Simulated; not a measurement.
# Ladder of methods for the static dielectric constant of hexagonal BN

Reference value: 6.39 (measured, temperature not stated, not corrected to a static lattice, polycrystalline average of the tensor's eigenvalues; as tabulated in Petousis et al. (2017), doi:10.1038/sdata.2016.134).

| level (code) | value | cell (Å³/atom) |
|---|---|---|
| LDA | 5.57 | 8.71 |
| PBEsol | 5.12 | 9.57 |
| r²SCAN | … | 9.32 |

Task: Fill in the missing entries.

Result: 
- r²SCAN, value: 4.96

Differences against the reference: LDA -12.8 %, PBEsol -19.9 %, r²SCAN -22 %.

Of these levels LDA (-12.8 %) comes nearest. r²SCAN (-22 %) misses by most. No level tried lands within 10 %.

The measured value isn't corrected to a static lattice, so vibrations enter the comparison. Measured out-of-plane constants of hexagonal BN also differ widely between samples, and imperfectly aligned layers raise them, so part of the differences may lie in the reference rather than in the functionals. For crystals that are not cubic the mean over three axes is given.  LDA, PBEsol, r²SCAN: the cell comes from a level without a dispersion term, which matters for the spacing of layers, chains or molecules. Each level is taken at its own relaxed cell. Cutoffs differ between the levels. The program's density-functional and Hartree–Fock values are scalar-relativistic unless marked +SOC, with PAW data made under PBE.

Differences are worked out from the printed values.
